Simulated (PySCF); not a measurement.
# SiH4: electronic structure in real space

For SiH4, the scripts below localise its valence orbitals, analyse its density (charges, bond critical points, surface potential), see where an electron leaves and enters, pull one bond apart with RHF, UHF and CASSCF and measure its response to a uniform field.

The runs use PySCF 2.14.0; levels as typed in each script, gas phase, geometry from GFN2-xTB.

### Step 1. Where the work starts

SMILES `[SiH4]`, 5 atoms, charge 0, spin multiplicity 1.

Bond lengths: Si1–H2 1.461 Å, Si1–H3 1.461 Å, Si1–H4 1.461 Å, Si1–H5 1.461 Å. Angles: H2–Si1–H3 109.5°, H2–Si1–H4 109.5°, H2–Si1–H5 109.5°, H3–Si1–H4 109.5°, H3–Si1–H5 109.5°, H4–Si1–H5 109.5°.

As a file:

```
Si    0.0000    0.0000    0.0001
H    -1.1052    0.4491    0.8429
H     1.1052   -0.4491    0.8429
H     0.4492    1.1048   -0.8433
H    -0.4492   -1.1048   -0.8433
```

### Step 2. Localised orbitals (PBE/def2-svpd)

Contents of input.py:

```python
import numpy as np
from pyscf import gto, scf, dft, lo
from pyscf.data.elements import chemcore

def solve(mol, dm0=None, hcore=None):
    mf = (dft.UKS if mol.spin else dft.RKS)(mol, xc='pbe')
    mf.grids.level = 3
    mf = mf.density_fit(auxbasis='def2-universal-jkfit')
    mf.conv_tol, mf.max_cycle = 1e-8, 80
    if hcore is not None:
        mf.get_hcore = lambda *args: hcore
    mf.kernel(dm0)
    if not mf.converged:
        mf = mf.newton().run(mf.mo_coeff, mf.mo_occ, max_cycle=30)
    assert mf.converged, 'SCF not converged'
    return mf

mol = gto.M(atom='''
Si     0.00000     0.00000     0.00005
H     -1.10522     0.44905     0.84295
H      1.10520    -0.44905     0.84294
H      0.44920     1.10480    -0.84331
H     -0.44923    -1.10481    -0.84330
''', basis='def2-svpd', charge=0, spin=0, verbose=4)
mf = solve(mol)
occ_all = mf.mo_coeff[:, mf.mo_occ > 0]
occ = occ_all[:, chemcore(mol):]
loc = lo.ibo.ibo(mol, occ, iaos=lo.iao.iao(mol, occ_all))
fock, s = mf.get_fock(), mf.get_ovlp()
ortho = lo.orth_ao(mol, 'meta_lowdin')
ortho = lo.vec_lowdin(lo.iao.iao(mol, occ_all), s)
labels = lo.iao.reference_mol(mol).ao_labels(fmt=None)
vir = lo.vvo.livvo(mol, occ_all, mf.mo_coeff[:, mf.mo_occ == 0])
both = np.hstack([loc, vir])
p = (ortho.T @ s @ both) ** 2
pop = np.array([p[[l[0] == a for l in labels]].sum(0) for a in range(mol.natm)])
spd = np.array([[p[[l[0] == a and l[2][-1] == k for l in labels]].sum(0) for k in 'spd'] for a in range(mol.natm)])
eps = np.einsum('pi,pq,qi->i', both, fock, both)
for i in np.argsort(eps):
    top = np.argsort(-pop[:, i])[:3]
    print('%3d %s %9.4f Eh ' % (i + 1, 'occ' if i < loc.shape[1] else 'vir', eps[i]), '  '.join('%s%d %.3f' % (mol.atom_symbol(a), a + 1, pop[a, i]) for a in top))
np.savez('result.npz', c=both, nocc=loc.shape[1], pop=pop, spd=spd, eps=eps, e=mf.e_tot)
```

Started as:

```console
OMP_NUM_THREADS=1 python input.py
```

Log:

```text
[ENV] PYSCF_TMPDIR <dir>
[ENV] PYSCF_MAX_MEMORY 1650
[INPUT] verbose = 4
[INPUT] num. atoms = 5
[INPUT] num. electrons = 18
[INPUT] charge = 0
[INPUT] spin (= nelec alpha-beta = 2S) = 0
[INPUT] symmetry False subgroup None
[INPUT] Mole.unit = angstrom
[INPUT] Symbol           X                Y                Z      unit          X                Y                Z       unit  Magmom
[INPUT]  1 Si     0.000000000000   0.000000000000   0.000050000000 AA    0.000000000000   0.000000000000   0.000094486306 Bohr   0.0
[INPUT]  2 H     -1.105220000000   0.449050000000   0.842950000000 AA   -2.088563107392   0.848581516236   1.592944636702 Bohr   0.0
[INPUT]  3 H      1.105200000000  -0.449050000000   0.842940000000 AA    2.088525312869  -0.848581516236   1.592925739441 Bohr   0.0
[INPUT]  4 H      0.449200000000   1.104800000000  -0.843310000000 AA    0.848864975155   2.087769422419  -1.593624938107 Bohr   0.0
[INPUT]  5 H     -0.449230000000  -1.104810000000  -0.843300000000 AA   -0.848921666938  -2.087788319681  -1.593606040846 Bohr   0.0

nuclear repulsion = 21.6186866925667
number of shells = 26
number of NR pGTOs = 82
number of NR cGTOs = 56
basis = def2-svpd
ecp = {}

******** <class 'pyscf.df.df_jk.DFRKS'> ********
method = DFRKS
initial guess = minao
damping factor = 0
level_shift factor = 0
DIIS = <class 'pyscf.scf.diis.CDIIS'>
diis_start_cycle = 1
diis_space = 8
diis_damp = 0
SCF conv_tol = 1e-08
SCF conv_tol_grad = None
SCF max_cycles = 80
direct_scf = False
XC library pyscf.dft.libxc version 7.0.0
    S. Lehtola, C. Steigemann, M. J.T. Oliveira, and M. A.L. Marques.,  SoftwareX 7, 1–5 (2018)
XC functionals = pbe
    J. P. Perdew, K. Burke, and M. Ernzerhof.,  Phys. Rev. Lett. 77, 3865 (1996)
    J. P. Perdew, K. Burke, and M. Ernzerhof.,  Phys. Rev. Lett. 78, 1396 (1997)
    J. P. Perdew, K. Burke, and M. Ernzerhof.,  Phys. Rev. Lett. 77, 3865 (1996)
    J. P. Perdew, K. Burke, and M. Ernzerhof.,  Phys. Rev. Lett. 78, 1396 (1997)
radial grids:
    Treutler-Ahlrichs [JCP 102, 346 (1995); DOI:10.1063/1.469408] (M4) radial grids

becke partition: Becke, JCP 88, 2547 (1988); DOI:10.1063/1.454033
pruning grids: <function nwchem_prune at 0x7b7543f8f600>
grids dens level: 3
symmetrized grids: False
atomic radii adjust function: <function treutler_atomic_radii_adjust at 0x7b7543f8fba0>
small_rho_cutoff = 0
Set gradient conv threshold to 0.0001
Initial guess from minao.
tot grids = 58416
init E= -291.398891640014
  HOMO = -0.360268478089265  LUMO = -0.0163195810303445  gap/eV = 9.35933
cycle= 1 E= -291.611844346977  delta_E= -0.213  |g|= 0.109  |ddm|= 2.02
  HOMO = -0.298324415163081  LUMO = 0.00576284710169261  gap/eV = 8.27464
cycle= 2 E= -291.61601633916  delta_E= -0.00417  |g|= 0.032  |ddm|= 0.228
  HOMO = -0.314452203950403  LUMO = 0.000434850680290921  gap/eV = 8.56851
cycle= 3 E= -291.6165014621  delta_E= -0.000485  |g|= 0.00234  |ddm|= 0.0619
  HOMO = -0.313664201276506  LUMO = 0.000719289915017018  gap/eV = 8.55481
cycle= 4 E= -291.616503217993  delta_E= -1.76e-06  |g|= 0.000806  |ddm|= 0.00735
  HOMO = -0.313733074616377  LUMO = 0.000688096604848365  gap/eV = 8.55584
cycle= 5 E= -291.616503454811  delta_E= -2.37e-07  |g|= 6.14e-05  |ddm|= 0.00144
  HOMO = -0.313726201503805  LUMO = 0.000690653394069152  gap/eV = 8.55572
cycle= 6 E= -291.616503456483  delta_E= -1.67e-09  |g|= 7.87e-07  |ddm|= 0.000229
  HOMO = -0.313726639367671  LUMO = 0.000690459836461876  gap/eV = 8.55573
Extra cycle  E= -291.616503456485  delta_E= -1.42e-12  |g|= 7.07e-07  |ddm|= 2.79e-06
converged SCF energy = -291.616503456485
 Iterative localization: IB/P4/2x2, 6 iter; Final gradient 4.77e-09
 Iterative localization: IB/P4/2x2, 5 iter; Final gradient 1.56e-09
  2 occ   -0.3596 Eh  H3 0.545  Si1 0.454  H4 0.000
  1 occ   -0.3596 Eh  H2 0.545  Si1 0.454  H5 0.000
  3 occ   -0.3595 Eh  H4 0.545  Si1 0.454  H3 0.000
  4 occ   -0.3595 Eh  H5 0.545  Si1 0.454  H2 0.000
  7 vir    0.1430 Eh  Si1 0.549  H2 0.450  H5 0.000
  8 vir    0.1430 Eh  Si1 0.549  H3 0.450  H4 0.000
  6 vir    0.1430 Eh  Si1 0.549  H5 0.450  H2 0.000
  5 vir    0.1430 Eh  Si1 0.549  H4 0.450  H3 0.000
```

Wall time 2.2 s (1 thread of Intel Xeon Gold 6455B (Sapphire Rapids), shared host); peak memory 0.25 GiB.

### Step 3. What the saved matrices give

Intrinsic bond orbitals (IBO), occupied:

- σ bond H3–Si1 (H3 55 %, Si1 45 %; −9.8 eV)
- σ bond H2–Si1 (H2 55 %, Si1 45 %; −9.8 eV)
- σ bond H4–Si1 (H4 55 %, Si1 45 %; −9.8 eV)
- σ bond H5–Si1 (H5 55 %, Si1 45 %; −9.8 eV)

### Step 4. Density, bond paths and surface potential (B3LYP/cc-pvdz)

Contents of input.py:

```python
import numpy as np
from pyscf import gto, scf, dft
from pyscf.scf import atom_ks, atom_hf
from scipy.linalg import block_diag

def solve(mol, dm0=None, hcore=None):
    mf = (dft.UKS if mol.spin else dft.RKS)(mol, xc='b3lyp')
    mf.grids.level = 3
    mf = mf.density_fit(auxbasis='def2-universal-jkfit')
    mf.conv_tol, mf.max_cycle = 1e-8, 80
    if hcore is not None:
        mf.get_hcore = lambda *args: hcore
    mf.kernel(dm0)
    if not mf.converged:
        mf = mf.newton().run(mf.mo_coeff, mf.mo_occ, max_cycle=30)
    assert mf.converged, 'SCF not converged'
    return mf

mol = gto.M(atom='''
Si     0.00000     0.00000     0.00005
H     -1.10522     0.44905     0.84295
H      1.10520    -0.44905     0.84294
H      0.44920     1.10480    -0.84331
H     -0.44923    -1.10481    -0.84330
''', basis='cc-pvdz', charge=0, spin=0, verbose=4)
mf = solve(mol)
mf.analyze()
# spherically averaged free atoms, for the promolecule
atm = atom_ks.get_atm_nrks(mol, xc='b3lyp')
pro = block_diag(*[(atm[a[0]][2] * atm[a[0]][3]) @ atm[a[0]][2].T for a in mol._atom])
np.savez('result.npz', e=mf.e_tot, c=mf.mo_coeff, occ=mf.mo_occ, eps=mf.mo_energy, pro=pro, dip=mf.dip_moment(verbose=0), s2=mf.spin_square()[0])
```

Started as:

```console
OMP_NUM_THREADS=1 python input.py
```

Log:

```text
[ENV] PYSCF_TMPDIR <dir>
[ENV] PYSCF_MAX_MEMORY 1650
[INPUT] verbose = 4
[INPUT] num. atoms = 5
[INPUT] num. electrons = 18
[INPUT] charge = 0
[INPUT] spin (= nelec alpha-beta = 2S) = 0
[INPUT] symmetry False subgroup None
[INPUT] Mole.unit = angstrom
[INPUT] Symbol           X                Y                Z      unit          X                Y                Z       unit  Magmom
[INPUT]  1 Si     0.000000000000   0.000000000000   0.000050000000 AA    0.000000000000   0.000000000000   0.000094486306 Bohr   0.0
[INPUT]  2 H     -1.105220000000   0.449050000000   0.842950000000 AA   -2.088563107392   0.848581516236   1.592944636702 Bohr   0.0
[INPUT]  3 H      1.105200000000  -0.449050000000   0.842940000000 AA    2.088525312869  -0.848581516236   1.592925739441 Bohr   0.0
[INPUT]  4 H      0.449200000000   1.104800000000  -0.843310000000 AA    0.848864975155   2.087769422419  -1.593624938107 Bohr   0.0
[INPUT]  5 H     -0.449230000000  -1.104810000000  -0.843300000000 AA   -0.848921666938  -2.087788319681  -1.593606040846 Bohr   0.0

nuclear repulsion = 21.6186866925667
number of shells = 17
number of NR pGTOs = 69
number of NR cGTOs = 38
basis = cc-pvdz
ecp = {}

******** <class 'pyscf.df.df_jk.DFRKS'> ********
method = DFRKS
initial guess = minao
damping factor = 0
level_shift factor = 0
DIIS = <class 'pyscf.scf.diis.CDIIS'>
diis_start_cycle = 1
diis_space = 8
diis_damp = 0
SCF conv_tol = 1e-08
SCF conv_tol_grad = None
SCF max_cycles = 80
direct_scf = False
XC library pyscf.dft.libxc version 7.0.0
    S. Lehtola, C. Steigemann, M. J.T. Oliveira, and M. A.L. Marques.,  SoftwareX 7, 1–5 (2018)
XC functionals = b3lyp
    P. J. Stephens, F. J. Devlin, C. F. Chabalowski, and M. J. Frisch.,  J. Phys. Chem. 98, 11623 (1994)
radial grids:
    Treutler-Ahlrichs [JCP 102, 346 (1995); DOI:10.1063/1.469408] (M4) radial grids

becke partition: Becke, JCP 88, 2547 (1988); DOI:10.1063/1.454033
pruning grids: <function nwchem_prune at 0x7dca45187600>
grids dens level: 3
symmetrized grids: False
atomic radii adjust function: <function treutler_atomic_radii_adjust at 0x7dca45187ba0>
small_rho_cutoff = 0
Set gradient conv threshold to 0.0001
[... 1 set-up line as earlier in the session ...]
tot grids = 58416
******** <class 'pyscf.df.df.DF'> ********
auxbasis = def2-universal-jkfit
init E= -291.666177381627
  HOMO = -0.377159872494783  LUMO = 0.0140130885292391  gap/eV = 10.64436
cycle= 1 E= -291.894335453783  delta_E= -0.228  |g|= 0.0777  |ddm|= 1.45
  HOMO = -0.348701870677879  LUMO = 0.0513707946973475  gap/eV = 10.88653
cycle= 2 E= -291.896277547347  delta_E= -0.00194  |g|= 0.014  |ddm|= 0.126
  HOMO = -0.353731601999414  LUMO = 0.0488267418410742  gap/eV = 10.95417
cycle= 3 E= -291.896345302556  delta_E= -6.78e-05  |g|= 0.0035  |ddm|= 0.0194
  HOMO = -0.354545525370969  LUMO = 0.0482659529353176  gap/eV = 10.96106
cycle= 4 E= -291.89634908533  delta_E= -3.78e-06  |g|= 0.000841  |ddm|= 0.00485
  HOMO = -0.35420662803867  LUMO = 0.0485049174013997  gap/eV = 10.95834
cycle= 5 E= -291.896349406114  delta_E= -3.21e-07  |g|= 9.99e-06  |ddm|= 0.00126
  HOMO = -0.354207520045505  LUMO = 0.0485046432897522  gap/eV = 10.95836
cycle= 6 E= -291.896349406157  delta_E= -4.34e-11  |g|= 1.35e-06  |ddm|= 2.5e-05
  HOMO = -0.354207610736321  LUMO = 0.0485045392707854  gap/eV = 10.95836
Extra cycle  E= -291.896349406157  delta_E= -2.27e-13  |g|= 7.1e-07  |ddm|= 2.51e-06
converged SCF energy = -291.896349406157
**** SCF Summaries ****
Total Energy =                        -291.896349406157299
Nuclear Repulsion Energy =              21.618686692566680
One-electron Energy =                 -446.251995656696920
Two-electron Energy =                  132.736959557972938
Two-electron Coulomb Energy =          155.153518712181381
DFT Exchange-Correlation Energy =      -22.416559154208450
HOMO-LUMO gap [eV] =                    10.958355768787515
**** MO energy ****
MO #1   energy= -66.1304173386125  occ= 2
MO #2   energy= -5.28221400599478  occ= 2
MO #3   energy= -3.64019613901534  occ= 2
MO #4   energy= -3.64019512262552  occ= 2
MO #5   energy= -3.64019354183542  occ= 2
MO #6   energy= -0.55303499163839  occ= 2
MO #7   energy= -0.354296045795843 occ= 2
MO #8   energy= -0.354225603805998 occ= 2
MO #9   energy= -0.354207610736321 occ= 2
MO #10  energy= 0.0485045392707854 occ= 0
MO #11  energy= 0.0485430924557708 occ= 0
MO #12  energy= 0.0486170473786814 occ= 0
MO #13  energy= 0.0842582578388937 occ= 0
MO #14  energy= 0.264551583816348  occ= 0
MO #15  energy= 0.264582117258038  occ= 0
MO #16  energy= 0.264588547487221  occ= 0
MO #17  energy= 0.330318140712666  occ= 0
MO #18  energy= 0.330342092458912  occ= 0
MO #19  energy= 0.364801849438379  occ= 0
MO #20  energy= 0.44541841375246   occ= 0
MO #21  energy= 0.445451658967712  occ= 0
MO #22  energy= 0.445513716883413  occ= 0
MO #23  energy= 0.591773569774801  occ= 0
MO #24  energy= 0.892338803990202  occ= 0
MO #25  energy= 0.892450615319144  occ= 0
MO #26  energy= 0.892475738423624  occ= 0
MO #27  energy= 1.22695071566894   occ= 0
MO #28  energy= 1.22700379147849   occ= 0
MO #29  energy= 1.22700665086424   occ= 0
MO #30  energy= 1.51743417100204   occ= 0
MO #31  energy= 1.51770301527903   occ= 0
MO #32  energy= 1.51780160025571   occ= 0
MO #33  energy= 1.72821535186279   occ= 0
MO #34  energy= 1.72855255925197   occ= 0
MO #35  energy= 1.8398974668393    occ= 0
MO #36  energy= 1.9855217608998    occ= 0
MO #37  energy= 1.98569409320235   occ= 0
MO #38  energy= 1.98593104055902   occ= 0
 ** Mulliken pop on meta-lowdin orthogonal AOs  **
 ** Mulliken pop  **
pop of  0 Si 1s           2.00000
pop of  0 Si 2s           1.99978
pop of  0 Si 3s           1.08047
pop of  0 Si 4s           0.00586
pop of  0 Si 2px          1.99990
pop of  0 Si 2py          1.99990
pop of  0 Si 2pz          1.99990
pop of  0 Si 3px          0.83453
pop of  0 Si 3py          0.83450
pop of  0 Si 3pz          0.83443
pop of  0 Si 4px          0.01002
pop of  0 Si 4py          0.01001
pop of  0 Si 4pz          0.01001
pop of  0 Si 3dxy         0.00290
pop of  0 Si 3dyz         0.00596
pop of  0 Si 3dz^2        0.00000
pop of  0 Si 3dxz         0.00596
pop of  0 Si 3dx2-y2      0.00306
pop of  1 H 1s            1.08235
pop of  1 H 2s            0.00417
pop of  1 H 2px           0.00239
pop of  1 H 2py           0.00040
pop of  1 H 2pz           0.00139
pop of  2 H 1s            1.08235
pop of  2 H 2s            0.00417
pop of  2 H 2px           0.00239
pop of  2 H 2py           0.00040
pop of  2 H 2pz           0.00139
pop of  3 H 1s            1.08237
pop of  3 H 2s            0.00416
pop of  3 H 2px           0.00040
pop of  3 H 2py           0.00239
pop of  3 H 2pz           0.00139
pop of  4 H 1s            1.08237
pop of  4 H 2s            0.00416
pop of  4 H 2px           0.00040
pop of  4 H 2py           0.00239
pop of  4 H 2pz           0.00139
 ** Mulliken atomic charges  **
charge of    0Si =      0.36281
charge of    1H =     -0.09069
charge of    2H =     -0.09069
charge of    3H =     -0.09071
charge of    4H =     -0.09071
Dipole moment(X, Y, Z, Debye):  0.00005,  0.00001,  0.00091
Spherically averaged atomic KS for {'H', 'Si'}

******** <class 'pyscf.scf.atom_ks.AtomSphAverageRKS'> ********
method = AtomSphAverageRKS
initial guess = vsap
damping factor = 0
level_shift factor = 0
diis_start_cycle = 1
diis_space = 12
SCF conv_tol = 1e-09
SCF conv_tol_grad = None
SCF max_cycles = 50
direct_scf = True
direct_scf_tol = 1e-13
XC library pyscf.dft.libxc version 7.0.0
    S. Lehtola, C. Steigemann, M. J.T. Oliveira, and M. A.L. Marques.,  SoftwareX 7, 1–5 (2018)
XC functionals = b3lyp
    P. J. Stephens, F. J. Devlin, C. F. Chabalowski, and M. J. Frisch.,  J. Phys. Chem. 98, 11623 (1994)
radial grids:
    Treutler-Ahlrichs [JCP 102, 346 (1995); DOI:10.1063/1.469408] (M4) radial grids

becke partition: Becke, JCP 88, 2547 (1988); DOI:10.1063/1.454033
pruning grids: <function nwchem_prune at 0x7dca45187600>
grids dens level: 3
symmetrized grids: False
atomic radii adjust function: <function treutler_atomic_radii_adjust at 0x7dca45187ba0>
User specified grid scheme (100, 434)
small_rho_cutoff = 0
Set gradient conv threshold to 3.16228e-05
tot grids = 24008
init E= -267.704422625322
cycle= 1 E= -267.705494350289  delta_E= -0.00107  |g|=    0  |ddm|= 0.0859
cycle= 2 E= -267.705589062218  delta_E= -9.47e-05  |g|=    0  |ddm|= 0.044
cycle= 3 E= -267.705606295317  delta_E= -1.72e-05  |g|=    0  |ddm|= 0.0189
cycle= 4 E= -267.705609564293  delta_E= -3.27e-06  |g|=    0  |ddm|= 0.0083
cycle= 5 E= -267.705610185954  delta_E= -6.22e-07  |g|=    0  |ddm|= 0.00362
cycle= 6 E= -267.705610304153  delta_E= -1.18e-07  |g|=    0  |ddm|= 0.00158
cycle= 7 E= -267.705610326629  delta_E= -2.25e-08  |g|=    0  |ddm|= 0.000689
cycle= 8 E= -267.705610330903  delta_E= -4.27e-09  |g|=    0  |ddm|= 0.0003
cycle= 9 E= -267.705610331865  delta_E= -9.62e-10  |g|=    0  |ddm|= 7.26e-05
Extra cycle  E= -267.705610331898  delta_E= -3.37e-11  |g|=    0  |ddm|= 2.67e-05
Atomic HF for atom  Si  converged. SCF energy = -267.705610331898

******** <class 'pyscf.scf.atom_ks.AtomSphAverageRKS'> ********
method = AtomSphAverageRKS
initial guess = vsap
damping factor = 0
level_shift factor = 0
diis_start_cycle = 1
diis_space = 12
SCF conv_tol = 1e-09
SCF conv_tol_grad = None
SCF max_cycles = 50
direct_scf = True
direct_scf_tol = 1e-13
XC library pyscf.dft.libxc version 7.0.0
    S. Lehtola, C. Steigemann, M. J.T. Oliveira, and M. A.L. Marques.,  SoftwareX 7, 1–5 (2018)
XC functionals = b3lyp
    P. J. Stephens, F. J. Devlin, C. F. Chabalowski, and M. J. Frisch.,  J. Phys. Chem. 98, 11623 (1994)
radial grids:
    Treutler-Ahlrichs [JCP 102, 346 (1995); DOI:10.1063/1.469408] (M4) radial grids

becke partition: Becke, JCP 88, 2547 (1988); DOI:10.1063/1.454033
pruning grids: <function nwchem_prune at 0x7dca45187600>
grids dens level: 3
symmetrized grids: False
atomic radii adjust function: <function treutler_atomic_radii_adjust at 0x7dca45187ba0>
User specified grid scheme (100, 434)
small_rho_cutoff = 0
Set gradient conv threshold to 3.16228e-05
tot grids = 26240
init E= 21.1814243057118
cycle= 1 E= 21.1729459305067  delta_E= -0.00848  |g|=    0  |ddm|= 0.231
cycle= 2 E= 21.1728597583855  delta_E= -8.62e-05  |g|=    0  |ddm|= 0.0232
cycle= 3 E= 21.1728586435515  delta_E= -1.11e-06  |g|=    0  |ddm|= 0.00264
cycle= 4 E= 21.1728586293999  delta_E= -1.42e-08  |g|=    0  |ddm|= 0.000297
cycle= 5 E= 21.1728586292199  delta_E= -1.8e-10  |g|=    0  |ddm|= 3.35e-05
Extra cycle  E= 21.1728586292176  delta_E= -2.29e-12  |g|=    0  |ddm|= 3.78e-06
Atomic HF for atom  H  converged. SCF energy = 21.1728586292176
```

Run time: 2.6 s. Hardware: 1 thread of Intel Xeon Gold 6455B (Sapphire Rapids), shared host; peak memory 0.2 GiB.

The free atoms at the end serve only for the promolecule density; their printed energies are not used.

### Step 5. What the saved matrices give

Deformation density: the molecule less spherical free atoms.

Si1–H3 and Si1–H4: +0.14 e/Å³ at the bond critical point (bond length 1.46 Å, Mayer order 1.0). In all, 1.1 electrons are displaced relative to the promolecule. A small or negative value marks a very polar bond or one between electron-rich atoms, whose free-atom densities already overlap strongly.

Topology of the density (QTAIM).

5 nuclei, 4 bond, 0 ring and 0 cage critical points: 5 − 4 + 0 − 0 = 1, as the Poincaré–Hopf relation requires.

```
       bond  length (Å)  ρ (a.u.)  ∇²ρ (a.u.)     ε  H (a.u.)
Si1–H3 (×4)       1.461     0.114       +0.34  0.00    −0.055
```

Polar or intermediate (positive Laplacian, negative energy density H): ρ = 0.114, ∇²ρ = +0.34, H = −0.055 a.u.

On the 0.001 a.u. surface of the density.

The lowest local ionisation energy is 10.0 eV, 1.4 Å from H4, and at symmetry-equivalent points. For comparison, the highest occupied orbital lies at −9.6 eV.

About 61 Å³; the dipole moment is 0.0 D.

(Continued in part 2 of 4.)
